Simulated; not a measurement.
Chalcopyrite CuGaS₂, treated with rVV10 (PAW).

Settings: plane-wave cutoff 520 eV, 10×10×10 k mesh, Fermi–Dirac smearing 0.01 eV, no spin polarisation, scalar-relativistic PAW data made under PBE.

Shape and atoms are relaxed at each volume.

The direct gap at Γ against volume; x = 100 ln(V/19.406 Å³). One gap is withheld.

```csv
V (Å³/atom),x,gap (eV)
18.630,-4.08,0.669
19.018,-2.02,0.564
19.406,0.00,0.464
19.794,1.98,0.369
20.182,3.92,?
```

Question: Fit a straight line to the rows shown, give the volume deformation potential and predict the withheld gap.

Answer: Means of the 4 rows: x̄ = -1.030, ȳ = 0.5165 eV. Σ(x − x̄)(y − ȳ) = -1.0102 and Σ(x − x̄)² = 20.404, so the slope is -0.0495 eV per unit of x, and dE_g/d ln V = -5.0 eV. At x = 3.92: 0.5165 + (-0.0495) × (3.92 − (-1.030)) = 0.271 eV. The run gives 0.279 eV, 0.008 eV above the line, as the curve bends the same way over all rows.

Measured, for comparison: band gap 2.5 eV (temperature not stated, not corrected to a static lattice, direct or pseudo-direct at Γ; as tabulated in Ghosh et al. (2024), arXiv:2401.16805).

Spin–orbit coupling is not included.

Note: the bulk modulus comes from volumes at which shape and atoms were relaxed.
